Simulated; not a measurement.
# AlH₂ (doublet): one geometry, many settings

Aim: run AlH₂ (doublet) at one geometry under a spread of methods and options, and see what each costs and gives.

Method: the settings change from run to run; program: unnamed code, Gaussian basis.

9 further runs of the same task are left out: 4 that didn't finish, 5 set aside as unsound or not needed.

**1. What is computed**

The geometry is a PBE0/def2-TZVPD stationary point (not a proven minimum) of the parent state, kept for this charge and spin.

3 atoms, charge 0, spin multiplicity 2.

Atoms are counted from 1 here; the program's logs count them from 0.

Bond lengths: Al1–H2 1.697 Å, Al1–H3 1.697 Å. Angles: H2–Al1–H3 93.2°.

**2. BCCD(T) on UHF/aug-cc-pVDZ**

in.yaml

```yaml
crystal:
  periodic: [false, false, false]
  atoms:
    - {symbol: Al, position_ang: [0.000000, -0.081048, 0.000000]}
    - {symbol: H, position_ang: [0.000000, 1.084792, -1.232881]}
    - {symbol: H, position_ang: [0.000000, 1.084792, 1.232880]}
basis:
  gaussian: {orbitals: aug-cc-pVDZ, point_charges: [{charge: -0.50, position_ang: [3.122, 0.559, -0.863]}]}
magnetization: {spin_polarized: true, initial_magnetization: 1}
correlation: {method: bccd_t, electrons: outside_noble_gas}
accuracy: high
scf: {omitted_lower_state_checks: [cluster_reference]}
output: {forces: true}
```

Command:

```
$ dft run in.yaml --threads 1 --pin off --events-out ev --progress --plain --max-ram 2393MiB
```

Standard output:

```text
Functional definition: HF
  name "HF"
  cite "Fock, Z. Phys. 61, 126 (1930) doi:10.1007/BF01340294"
  parent pbe
  exchange = exact_x
  correlation = 0
these checks for a lower state are left out or cut short: cluster_reference
858 factors; integrals over basis functions are off by at most 3.9e-9 eV
mean field evaluation 1: about -6612.1139 eV, gradient 6.5e0 eV
mean field evaluation 2: about -6612.1157 eV, gradient 6.5e0 eV
mean field evaluation 4: about -6612.9228 eV, gradient 8.1e-1 eV
mean field evaluation 8: about -6612.9443 eV, gradient 5.4e-3 eV
mean field evaluation 16: about -6612.4131 eV, gradient 5.0e0 eV
mean field -6612.94427514 eV, -243.0212196968 hartree, gradient 3.7e-8 eV, S^2 0.757722; 1 other end points of the search recorded, 0 dependent functions left out
5 core orbitals not correlated: weight in the atoms' cores, before any rotation towards them, 1.000 or more for the frozen orbitals, at most 0.000 for the correlated occupied ones
reference -6612.94427514 eV, -243.0212196968 hartree; 3, 2 occupied and 37, 38 virtual orbitals, 858 factors
second order -1.61834709 eV of doubles, -0.00000000 eV of singles
cycle   1  -2.01035142 eV  change   -3.9e-1 eV  update   5.5e-2
cycle   2  -2.18627621 eV  change   -1.8e-1 eV  update   2.4e-2
cycle   3  -2.19036922 eV  change   -4.1e-3 eV  update   7.8e-3
cycle   4  -2.19096637 eV  change   -6.0e-4 eV  update   2.5e-3
cycle   5  -2.19059803 eV  change    3.7e-4 eV  update   1.1e-3
cycle   6  -2.19057241 eV  change    2.6e-5 eV  update   5.1e-4
cycle   7  -2.19082888 eV  change   -2.6e-4 eV  update   1.8e-4
cycle   8  -2.19084137 eV  change   -1.2e-5 eV  update   6.4e-5
cycle   9  -2.19080712 eV  change    3.4e-5 eV  update   2.7e-5
cycle  10  -2.19081776 eV  change   -1.1e-5 eV  update   1.5e-5
cycle  11  -2.19081980 eV  change   -2.0e-6 eV  update   8.9e-6
cycle  12  -2.19082098 eV  change   -1.2e-6 eV  update   4.4e-6
cycle  13  -2.19081704 eV  change    3.9e-6 eV  update   1.8e-6
cycle  14  -2.19081681 eV  change    2.3e-7 eV  update   6.5e-7
cycle  15  -2.19081716 eV  change   -3.5e-7 eV  update   3.5e-7
cycle  16  -2.19081728 eV  change   -1.1e-7 eV  update   1.6e-7
cycle  17  -2.19081726 eV  change    1.6e-8 eV  update   8.6e-8
cycle  18  -2.19081725 eV  change    1.1e-8 eV  update   4.8e-8
cycle  19  -2.19081724 eV  change    9.8e-9 eV  update   3.2e-8
cycle  20  -2.19081723 eV  change    5.2e-9 eV  update   2.3e-8
cycle  21  -2.19081723 eV  change    1.4e-9 eV  update   1.7e-8
cycle  22  -2.19081707 eV  change    1.7e-7 eV  update   6.6e-8
cycle  23  -2.19081701 eV  change    5.3e-8 eV  update   2.2e-8
cycle  24  -2.19081700 eV  change    9.3e-9 eV  update   7.4e-9
cycle  25  -2.19081700 eV  change   4.8e-11 eV  update   3.3e-9
cycle  26  -2.19081700 eV  change  -5.2e-10 eV  update   1.7e-9
cycle  27  -2.19081700 eV  change   1.2e-10 eV  update  9.2e-10
cycle  28  -2.19081700 eV  change   1.8e-10 eV  update  4.5e-10
perturbative correction -0.04130750 eV, -0.0015180227 hartree
the calculation of the forces begins
Total energy: -6615.17639965 eV, -243.1032487595 hartree
Atom 0 at     0.000000    -0.081048     0.000000 Å, force     0.456162     2.223208    -0.205550 eV/Å
Atom 1 at     0.000000     1.084792    -1.232881 Å, force    -0.191993    -1.070077     0.026804 eV/Å
Atom 2 at     0.000000     1.084792     1.232880 Å, force    -0.051298    -1.018638     0.064343 eV/Å
Dipole moment:     0.203799    -0.319117    -0.055263 e Å
Checks for a lower state left out: cluster_reference
```

Wall time 18 s (1 thread of Intel Xeon at 2.50GHz, shared host); peak memory 0.28 GiB.

From the report: ⟨S²⟩ of the determinant 0.758 (pure doublet: 0.75); correlation -2.2321 eV; largest double amplitude 0.03.

**3. CCSD on UHF/6-31G**

in.yaml

```yaml
crystal:
  periodic: [false, false, false]
  atoms:
    - {symbol: Al, position_ang: [0.000000, -0.081048, 0.000000]}
    - {symbol: H, position_ang: [0.000000, 1.084792, -1.232881]}
    - {symbol: H, position_ang: [0.000000, 1.084792, 1.232880]}
basis:
  gaussian: {orbitals: 6-31G}
magnetization: {spin_polarized: true, initial_magnetization: 1}
correlation: {method: ccsd, electrons: outside_noble_gas}
accuracy: high
```

Same command.

Standard output:

```text
Functional definition: HF
  name "HF"
  cite "Fock, Z. Phys. 61, 126 (1930) doi:10.1007/BF01340294"
  parent pbe
  exchange = exact_x
  correlation = 0
353 factors; integrals over basis functions are off by at most 3.0e-9 eV
mean field evaluation 1: about -6611.1813 eV, gradient 5.3e0 eV
mean field evaluation 2: about -6611.1843 eV, gradient 5.3e0 eV
mean field evaluation 4: about -6611.7282 eV, gradient 5.7e-1 eV
mean field evaluation 8: about -6611.7424 eV, gradient 1.0e-2 eV
mean field evaluation 16: about -6611.6415 eV, gradient 1.9e0 eV
mean field evaluation 32: about -6609.1906 eV, gradient 2.0e-4 eV
mean field evaluation 64: about -6609.1775 eV, gradient 9.5e-2 eV
mean field -6611.74235551 eV, -242.9770499650 hartree, gradient 8.9e-9 eV, S^2 0.753170; 2 other end points of the search recorded, 0 dependent functions left out
determinant -6611.74235551 eV, -242.9770499650 hartree, with singles and doubles -6613.02461371 eV, -243.0241720848 hartree
determinant -6609.19064540 eV, -242.8832763483 hartree, with singles and doubles -6610.80344244 eV, -242.9425455462 hartree
determinant -6608.55245278 eV, -242.8598232020 hartree, with singles and doubles -6610.18335549 eV, -242.9197577710 hartree
5 core orbitals not correlated: weight in the atoms' cores, before any rotation towards them, 1.000 or more for the frozen orbitals, at most 0.000 for the correlated occupied ones
reference -6611.74235551 eV, -242.9770499650 hartree; 3, 2 occupied and 9, 10 virtual orbitals, 353 factors
second order -0.84782446 eV of doubles, -0.00000000 eV of singles
cycle   1  -1.28241959 eV  change   -1.6e-4 eV  update   2.5e-4
cycle   2  -1.28260030 eV  change   -1.8e-4 eV  update   1.7e-4
cycle   3  -1.28261161 eV  change   -1.1e-5 eV  update   5.5e-5
cycle   4  -1.28258911 eV  change    2.3e-5 eV  update   2.0e-5
cycle   5  -1.28259295 eV  change   -3.8e-6 eV  update   3.6e-6
cycle   6  -1.28259593 eV  change   -3.0e-6 eV  update   9.3e-7
cycle   7  -1.28259642 eV  change   -4.9e-7 eV  update   3.0e-7
cycle   8  -1.28259617 eV  change    2.5e-7 eV  update   1.2e-7
cycle   9  -1.28259615 eV  change    2.3e-8 eV  update   3.8e-8
cycle  10  -1.28259613 eV  change    1.8e-8 eV  update   1.6e-8
cycle  11  -1.28259613 eV  change    1.9e-9 eV  update   3.5e-8
cycle  12  -1.28259612 eV  change    4.7e-9 eV  update   1.2e-8
cycle  13  -1.28259612 eV  change   -2.3e-9 eV  update   3.0e-9
cycle  14  -1.28259613 eV  change  -7.1e-10 eV  update  8.3e-10
cycle  15  -1.28259613 eV  change  -2.5e-10 eV  update  2.9e-10
Total energy: -6613.02495164 eV, -243.0241845033 hartree
```

Run time: 2 s. Hardware: 1 thread of Intel Xeon at 2.50GHz, shared host.

From the report: ⟨S²⟩ of the determinant 0.753 (pure doublet: 0.75); correlation -1.2826 eV; T1 0.017; largest double amplitude 0.05.

**4. HF/def2-SVPD**

in.yaml: that of step 3 with these lines changed.

```diff
@@ -7,5 +7,6 @@
 basis:
-  gaussian: {orbitals: 6-31G}
+  gaussian: {orbitals: def2-SVPD}
 magnetization: {spin_polarized: true, initial_magnetization: 1}
-correlation: {method: ccsd, electrons: outside_noble_gas}
-accuracy: high
+hamiltonian: {xc: hf}
+scf: {lower_state_search: off}
+output: {orbitals: {seedname: orbitals}}
```

Same command.

Standard output:

```text
Functional definition: HF
  name "HF"
  cite "Fock, Z. Phys. 61, 126 (1930) doi:10.1007/BF01340294"
  parent pbe
  exchange = exact_x
  correlation = 0
these checks for a lower state are left out or cut short: stability, starts, cluster_reference, orbital_swaps, neighbouring_geometries, increment
412 factors; their error is unknown
mean field evaluation 1: about -6609.5038 eV, gradient 6.4e0 eV
mean field evaluation 2: about -6610.1114 eV, gradient 2.3e0 eV
mean field evaluation 4: about -6610.2387 eV, gradient 2.4e-1 eV
mean field evaluation 8: about -6610.2411 eV, gradient 6.2e-2 eV
mean field evaluation 16: about -6610.5665 eV, gradient 1.3e-6 eV
mean field -6610.56654333 eV, -242.9338396646 hartree, gradient 1.3e-6 eV, S^2 0.757237; 0 other end points of the search recorded, 0 dependent functions left out
reference -6610.56654333 eV, -242.9338396646 hartree; 8, 7 occupied and 32, 33 virtual orbitals, 412 factors
Total energy: -6610.56654333 eV, -242.9338396646 hartree
Checks for a lower state left out: stability, starts, cluster_reference, orbital_swaps, neighbouring_geometries, increment
```

Run time: 0.54 s. Hardware: 1 thread of Intel Xeon at 2.50GHz, shared host.

From the report: ⟨S²⟩ of the determinant 0.757 (pure doublet: 0.75).

**5. CCSDT(Q)/B on ROHF/6-31++G****

in.yaml

```yaml
crystal:
  periodic: [false, false, false]
  atoms:
    - {symbol: Al, position_ang: [0.000000, -0.081048, 0.000000]}
    - {symbol: H, position_ang: [0.000000, 1.084792, -1.232881]}
    - {symbol: H, position_ang: [0.000000, 1.084792, 1.232880]}
basis:
  gaussian: {orbitals: "6-31++G**"}
magnetization: {spin_polarized: false, initial_magnetization: 1}
correlation: {method: ccsdt_q_b, electrons: outside_noble_gas}
```

Same command.

Standard output:

```text
Functional definition: HF
  name "HF"
  cite "Fock, Z. Phys. 61, 126 (1930) doi:10.1007/BF01340294"
  parent pbe
  exchange = exact_x
  correlation = 0
544 factors; integrals over basis functions are off by at most 2.4e-7 eV
mean field evaluation 1: about -6611.5571 eV, gradient 7.4e0 eV
mean field evaluation 2: about -6611.5597 eV, gradient 7.4e0 eV
mean field evaluation 4: about -6612.2543 eV, gradient 7.0e-1 eV
mean field evaluation 8: about -6612.2644 eV, gradient 4.3e-4 eV
mean field evaluation 16: about -6612.2644 eV, gradient 1.5e-6 eV
mean field evaluation 32: about -6608.7383 eV, gradient 3.9e-3 eV
mean field -6612.26436288 eV, -242.9962333820 hartree, gradient 1.5e-6 eV, S^2 0.750000; 1 other end points of the search recorded, 0 dependent functions left out
mean field evaluation 64: about -6612.2946 eV, gradient 5.1e-3 eV
determinant -6612.26436288 eV, -242.9962333820 hartree, with singles and doubles -6614.20434034 eV, -243.0675262386 hartree
determinant -6609.44157977 eV, -242.8924980162 hartree, with singles and doubles -6611.84678738 eV, -242.9808877655 hartree
5 core orbitals not correlated: weight in the atoms' cores, before any rotation towards them, 1.000 or more for the frozen orbitals, at most 0.000 for the correlated occupied ones
reference -6612.26436288 eV, -242.9962333820 hartree; 3, 2 occupied and 27, 28 virtual orbitals, 544 factors
second order -1.43736800 eV of doubles, -0.01562278 eV of singles
cycle   1  -1.76358494 eV  change   -3.1e-1 eV  update   5.3e-2
cycle   2  -1.95839280 eV  change   -1.9e-1 eV  update   2.7e-2
cycle   3  -1.97614412 eV  change   -1.8e-2 eV  update   1.0e-2
cycle   4  -1.98048568 eV  change   -4.3e-3 eV  update   3.7e-3
cycle   5  -1.97986454 eV  change    6.2e-4 eV  update   1.6e-3
cycle   6  -1.97991740 eV  change   -5.3e-5 eV  update   5.4e-4
cycle   7  -1.98017657 eV  change   -2.6e-4 eV  update   2.4e-4
cycle   8  -1.98020270 eV  change   -2.6e-5 eV  update   1.1e-4
cycle   9  -1.98013562 eV  change    6.7e-5 eV  update   4.9e-5
cycle  10  -1.98014814 eV  change   -1.3e-5 eV  update   1.8e-5
cycle  11  -1.98015393 eV  change   -5.8e-6 eV  update   6.8e-6
cycle  12  -1.98015431 eV  change   -3.8e-7 eV  update   2.1e-6
cycle  13  -1.98015284 eV  change    1.5e-6 eV  update   8.1e-7
cycle  14  -1.98015223 eV  change    6.1e-7 eV  update   2.7e-7
cycle  15  -1.98015220 eV  change    3.5e-8 eV  update   1.2e-7
perturbative correction -0.00025781 eV, -0.0000094743 hartree
Total energy: -6614.24477288 eV, -243.0690121072 hartree
```

It took 8.5 s on 1 thread of Intel Xeon at 2.50GHz, shared host.

From the report: correlation -1.9804 eV; T1 0.025; largest double amplitude 0.04.

**6. CASSCF(5,7)/cc-pVDZ**

in.yaml: that of step 5 with these lines changed.

```diff
@@ -7,4 +7,5 @@
 basis:
-  gaussian: {orbitals: "6-31++G**"}
+  gaussian: {orbitals: cc-pVDZ}
 magnetization: {spin_polarized: false, initial_magnetization: 1}
-correlation: {method: ccsdt_q_b, electrons: outside_noble_gas}
+hamiltonian: {pseudopotentials: {relativity: none}}
+correlation: {active_space: {window: {electrons: 5, orbitals: 7}}}
```

Same command.

Standard output:

```text
Functional definition: HF
  name "HF"
  cite "Fock, Z. Phys. 61, 126 (1930) doi:10.1007/BF01340294"
  parent pbe
  exchange = exact_x
  correlation = 0
266 factors; integrals over basis functions are off by at most 1.2e-3 eV
mean field evaluation 1: about -6611.9658 eV, gradient 7.0e0 eV
mean field evaluation 2: about -6611.9672 eV, gradient 7.0e0 eV
mean field evaluation 4: about -6612.6193 eV, gradient 6.5e-1 eV
mean field evaluation 8: about -6612.6292 eV, gradient 3.2e-4 eV
mean field -6612.62917639 eV, -243.0096400315 hartree, gradient 9.1e-7 eV, S^2 0.750000; 0 other end points of the search recorded, 0 dependent functions left out
reference -6612.62917639 eV, -243.0096400315 hartree; 8, 7 occupied and 20, 21 virtual orbitals, 266 factors
state -6613.83744017 eV, -243.0540429063 hartree
Total energy: -6613.83744017 eV, -243.0540429063 hartree
```

It took 25 s on 1 thread of Intel Xeon at 2.50GHz, shared host.

From the report: 735 determinants; active occupations 1.97, 1.96, 1.00, 0.03, 0.03, 0.01, 0.01.

**7. All runs side by side**

```csv
level,correlated,functions,energy (eV),time
BCCD(T) on UHF/aug-cc-pVDZ (beside a point charge),outside noble gas,45,-6615.1764,18 s
CCSD on UHF/6-31G,outside noble gas,17,-6613.0250,2 s
HF/def2-SVPD,,40,-6610.5665,0.54 s
CCSDT(Q)/B on ROHF/6-31++G**,outside noble gas,35,-6614.2448,8.5 s
"CASSCF(5,7)/cc-pVDZ",,28,-6613.8374,25 s
```

**8. Outcome**

| quantity | value |
| --- | --- |
| runs | 5 |
| quickest | HF/def2-SVPD, 0.54 s |
| slowest | CASSCF(5,7)/cc-pVDZ, 25 s |

**Reading.** Total energies in different bases, with other cores or another treatment of relativity can't be set against each other. CASSCF(5,7)/cc-pVDZ took 46 times as long as HF/def2-SVPD; the jobs differ in more than the method.
